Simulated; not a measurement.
# SiH₃ (doublet): one geometry, many settings at a displaced geometry (v2)

Aim: run SiH₃ (doublet) at one geometry under a spread of methods and options, and see what each costs and gives.

Computed with an electronic-structure code, Gaussian basis. Level: the settings change from run to run.

17 further runs of the same task are left out: 2 for a known fault of the program, 6 that didn't finish, 9 set aside as unsound or not needed.

## 1. The geometry

The geometry is a PBE0/def2-TZVP stationary point (not a proven minimum) with its atoms shifted at random (size 0.100 Å).

4 atoms, charge 0, spin multiplicity 2.

Atoms are counted from 1 here; the program's logs count them from 0.

Bond lengths: Si1–H2 1.334 Å, Si1–H3 1.513 Å, Si1–H4 1.561 Å. Angles: H2–Si1–H3 112.6°, H2–Si1–H4 109.3°, H3–Si1–H4 109.5°.

## 2. MP2 on ROHF/aug-cc-pVDZ

The input, in.yaml:

```yaml
crystal:
  periodic: [false, false, false]
  atoms:
    - {symbol: Si, position_ang: [0.008458, 0.003016, -0.044924]}
    - {symbol: H, position_ang: [1.258842, 0.026045, 0.419525]}
    - {symbol: H, position_ang: [-0.800944, 1.199046, 0.405255]}
    - {symbol: H, position_ang: [-0.693565, -1.309124, 0.426999]}
basis:
  gaussian: {orbitals: aug-cc-pVDZ}
magnetization: {spin_polarized: false, initial_magnetization: 1}
hamiltonian: {pseudopotentials: {relativity: none}}
correlation: {method: mp2, electrons: outside_noble_gas}
output: {forces: true}
```

Command:

```sh
$ dft run in.yaml --threads 1 --pin off --events-out ev --progress --plain --max-ram 2393MiB
```

Output:

```text
Functional definition: HF
  name "HF"
  cite "Fock, Z. Phys. 61, 126 (1930) doi:10.1007/BF01340294"
  parent pbe
  exchange = exact_x
  correlation = 0
529 factors; integrals over basis functions are off by at most 8.8e-4 eV
mean field evaluation 1: about -7907.2922 eV, gradient 8.5e0 eV
mean field evaluation 2: about -7907.2920 eV, gradient 8.5e0 eV
mean field evaluation 4: about -7907.9614 eV, gradient 5.3e-1 eV
mean field evaluation 8: about -7907.9656 eV, gradient 5.9e-4 eV
mean field -7907.96562856 eV, -290.6123766380 hartree, gradient 1.5e-6 eV, S^2 0.750000; 0 other end points of the search recorded, 0 dependent functions left out
mean field evaluation 16: about -7908.0046 eV, gradient 1.9e-1 eV
5 core orbitals not correlated: weight in the atoms' cores, before any rotation towards them, 1.000 or more for the frozen orbitals, at most 0.000 for the correlated occupied ones
reference -7907.96562856 eV, -290.6123766380 hartree; 4, 3 occupied and 45, 46 virtual orbitals, 529 factors
second order -2.69471193 eV of doubles, -0.02519000 eV of singles
the calculation of the forces begins
Total energy: -7910.68553049 eV, -290.7123311904 hartree
Atom 0 at     0.008458     0.003016    -0.044924 Å, force    -4.468938    -0.802584    -0.788970 eV/Å
Atom 1 at     1.258842     0.026045     0.419525 Å, force     3.762010     0.165293     1.338612 eV/Å
Atom 2 at    -0.800944     1.199046     0.405255 Å, force     0.251622    -0.287496    -0.146825 eV/Å
Atom 3 at    -0.693565    -1.309124     0.426999 Å, force     0.455306     0.924787    -0.402817 eV/Å
Dipole moment:     0.058068     0.025393    -0.012003 e Å
```

It took 0.69 s on 1 thread of Arm Neoverse V1, shared host.

## 3. CISD/6-31++G**

in.yaml, as its differences from that of step 2:

```diff
@@ -8,6 +8,4 @@
 basis:
-  gaussian: {orbitals: aug-cc-pVDZ}
+  gaussian: {orbitals: "6-31++G**"}
 magnetization: {spin_polarized: false, initial_magnetization: 1}
-hamiltonian: {pseudopotentials: {relativity: none}}
-correlation: {method: mp2, electrons: outside_noble_gas}
-output: {forces: true}
+correlation: {active_space: {ras: {orbitals: [3, 1, 32], electrons: 7, max_holes: 2, max_particles: 2}, fixed_orbitals: true}}
```

Same command.

Output:

```text
Functional definition: HF
  name "HF"
  cite "Fock, Z. Phys. 61, 126 (1930) doi:10.1007/BF01340294"
  parent pbe
  exchange = exact_x
  correlation = 0
362 factors; integrals over basis functions are off by at most 1.1e-3 eV
mean field evaluation 1: about -7906.9527 eV, gradient 8.7e0 eV
mean field evaluation 2: about -7906.9694 eV, gradient 8.7e0 eV
mean field evaluation 4: about -7907.5863 eV, gradient 4.1e-1 eV
mean field evaluation 8: about -7907.5881 eV, gradient 1.3e-4 eV
mean field -7907.58813110 eV, -290.5985038623 hartree, gradient 5.7e-6 eV, S^2 0.750000; 0 other end points of the search recorded, 0 dependent functions left out
reference -7907.58813110 eV, -290.5985038623 hartree; 9, 8 occupied and 32, 33 virtual orbitals, 362 factors
state -7910.56137401 eV, -290.7077685239 hartree
Total energy: -7910.56137401 eV, -290.7077685239 hartree
```

Wall time 0.6 s (1 thread of Arm Neoverse V1, shared host).

From the report: 24,996 determinants.

## 4. CCSD(T) on ROHF/cc-pVDZ

in.yaml, as its differences from that of step 3:

```diff
@@ -8,4 +8,6 @@
 basis:
-  gaussian: {orbitals: "6-31++G**"}
+  gaussian: {orbitals: cc-pVDZ}
 magnetization: {spin_polarized: false, initial_magnetization: 1}
-correlation: {active_space: {ras: {orbitals: [3, 1, 32], electrons: 7, max_holes: 2, max_particles: 2}, fixed_orbitals: true}}
+correlation: {method: ccsd_t, electrons: all, diis_vectors: 12}
+accuracy: high
+output: {forces: true}
```

Launched as before.

Output (excerpt; [...] marks lines left out):

```text
Functional definition: HF
  name "HF"
  cite "Fock, Z. Phys. 61, 126 (1930) doi:10.1007/BF01340294"
  parent pbe
[...]
703 factors; integrals over basis functions are off by at most 2.9e-9 eV
[...]
mean field -7907.94247066 eV, -290.6115256009 hartree, gradient 1.3e-8 eV, S^2 0.750000; 0 other end points of the search recorded, 0 dependent functions left out
reference -7907.94247066 eV, -290.6115256009 hartree; 9, 8 occupied and 24, 25 virtual orbitals, 703 factors
second order -2.75726855 eV of doubles, -0.02542356 eV of singles
cycle   1  -3.30579588 eV  change   -5.2e-1 eV  update   5.3e-2
[...]
cycle  19  -3.50466026 eV  change  -6.9e-10 eV  update   1.6e-9
perturbative correction -0.06452737 eV, -0.0023713372 hartree
[...]
Total energy: -7911.51165830 eV, -290.7426908273 hartree
Atom 0 at     0.008458     0.003016    -0.044924 Å, force    -4.453461    -0.797954    -0.833149 eV/Å
Atom 1 at     1.258842     0.026045     0.419525 Å, force     3.802700     0.165136     1.351757 eV/Å
Atom 2 at    -0.800944     1.199046     0.405255 Å, force     0.221024    -0.240423    -0.131989 eV/Å
Atom 3 at    -0.693565    -1.309124     0.426999 Å, force     0.429738     0.873241    -0.386620 eV/Å
Dipole moment:     0.055011     0.024021    -0.029821 e Å
```

Run time: 5.5 s. Hardware: 1 thread of Arm Neoverse V1, shared host.

From the report: correlation -3.5692 eV; T1 0.011; largest double amplitude 0.04.

## 5. CCSDT/cc-pVDZ

in.yaml, as its differences from that of step 4:

```diff
@@ -10,4 +10,3 @@
 magnetization: {spin_polarized: false, initial_magnetization: 1}
-correlation: {method: ccsd_t, electrons: all, diis_vectors: 12}
-accuracy: high
-output: {forces: true}
+hamiltonian: {xc: {name: PBE}}
+correlation: {method: ccsdt, electrons: all}
```

Same command.

Output (excerpt; [...] marks lines left out):

```text
Functional definition: PBE
  name "PBE"
  cite "Perdew, Burke & Ernzerhof, Phys. Rev. Lett. 77, 3865 (1996) doi:10.1103/PhysRevLett.77.3865"
  parent pbe
[...]
617 factors; integrals over basis functions are off by at most 2.0e-7 eV
[...]
mean field -7919.86630194 eV, -291.0497183182 hartree, gradient 2.3e-6 eV, S^2 0.750000; 0 other end points of the search recorded, 0 dependent functions left out
[...]
reference -7907.64013066 eV, -290.6004148106 hartree; 9, 8 occupied and 24, 25 virtual orbitals, 617 factors
second order -2.92356728 eV of doubles, -0.25198511 eV of singles
cycle   1  -3.63713315 eV  change   -4.6e-1 eV  update   5.1e-2
[...]
cycle  12  -3.88719981 eV  change    7.9e-7 eV  update   8.6e-7
Total energy: -7911.52733047 eV, -290.7432667690 hartree
```

Wall time 21 s (1 thread of Arm Neoverse V1, shared host); peak memory 0.37 GiB.

From the report: correlation -3.8872 eV; T1 0.015; largest double amplitude 0.04. The orbitals are Kohn-Sham ones, so correlation energy and T1 don't compare with those on Hartree-Fock orbitals.

## 6. CCSDT/cc-pVDZ

in.yaml, as its differences from that of step 5:

```diff
@@ -9,4 +9,7 @@
   gaussian: {orbitals: cc-pVDZ}
-magnetization: {spin_polarized: false, initial_magnetization: 1}
-hamiltonian: {xc: {name: PBE}}
-correlation: {method: ccsdt, electrons: all}
+magnetization: {spin_polarized: true, initial_magnetization: 1}
+hamiltonian: {xc: {name: PBE0}, pseudopotentials: {relativity: none}}
+correlation: {method: ccsdt, electrons: outside_noble_gas}
+accuracy: high
+scf: {lower_state_search: full}
+output: {forces: true}
```

Launched as before.

Output (excerpt; [...] marks lines left out):

```text
Functional definition: PBE0
  name "PBE0"
  cite "Adamo & Barone, J. Chem. Phys. 110, 6158 (1999) doi:10.1063/1.478522"
  cite "Perdew, Burke & Ernzerhof, Phys. Rev. Lett. 77, 3865 (1996) doi:10.1103/PhysRevLett.77.3865"
  parent pbe
[...]
703 factors; integrals over basis functions are off by at most 2.9e-9 eV
[...]
mean field -7920.82579982 eV, -291.0849792149 hartree, gradient 2.1e-8 eV, S^2 0.752496; 3 other end points of the search recorded, 0 dependent functions left out
5 core orbitals not correlated: weight in the atoms' cores, before any rotation towards them, 1.000 or more for the frozen orbitals, at most 0.000 for the correlated occupied ones
reference -7907.79944703 eV, -290.6062695795 hartree; 4, 3 occupied and 24, 25 virtual orbitals, 703 factors
second order -2.68130864 eV of doubles, -0.10090976 eV of singles
cycle   1  -3.26969852 eV  change   -4.9e-1 eV  update   5.1e-2
[...]
cycle  22  -3.51564172 eV  change   6.0e-10 eV  update  4.1e-10
[...]
Total energy: -7911.31508875 eV, -290.7354670296 hartree
Atom 0 at     0.008458     0.003016    -0.044924 Å, force    -4.416472    -0.789813    -0.845065 eV/Å
Atom 1 at     1.258842     0.026045     0.419525 Å, force     3.794604     0.164545     1.347658 eV/Å
Atom 2 at    -0.800944     1.199046     0.405255 Å, force     0.206961    -0.220784    -0.125273 eV/Å
Atom 3 at    -0.693565    -1.309124     0.426999 Å, force     0.414907     0.846051    -0.377320 eV/Å
Dipole moment:     0.054923     0.023953    -0.029332 e Å
```

Run time: 23 s. Hardware: 1 thread of Arm Neoverse V1, shared host; peak memory 0.28 GiB.

From the report: ⟨S²⟩ of the determinant 0.752 (pure doublet: 0.75); correlation -3.5156 eV; T1 0.014; largest double amplitude 0.04. The orbitals are Kohn-Sham ones, so correlation energy and T1 don't compare with those on Hartree-Fock orbitals.

## 7. The runs in one table

```tsv
level	correlated	functions	energy (eV)	time
MP2 on ROHF/aug-cc-pVDZ	outside noble gas	54	-7910.6855	0.69 s
CISD/6-31++G**	outside noble gas	41	-7910.5614	0.6 s
CCSD(T) on ROHF/cc-pVDZ	all	33	-7911.5117	5.5 s
CCSDT/cc-pVDZ (on PBE orbitals)	all	33	-7911.5273	21 s
CCSDT/cc-pVDZ (on PBE0 orbitals)	outside noble gas	33	-7911.3151	23 s
```

## 8. What came out

```
quantity                                   value
    runs                                       5
quickest                   CISD/6-31++G**, 0.6 s
 slowest  CCSDT/cc-pVDZ (on PBE0 orbitals), 23 s
```

In words: Total energies in different bases, with other cores or another treatment of relativity can't be set against each other. CCSDT/cc-pVDZ (on PBE0 orbitals) took 38 times as long as CISD/6-31++G**; the jobs differ in more than the method.
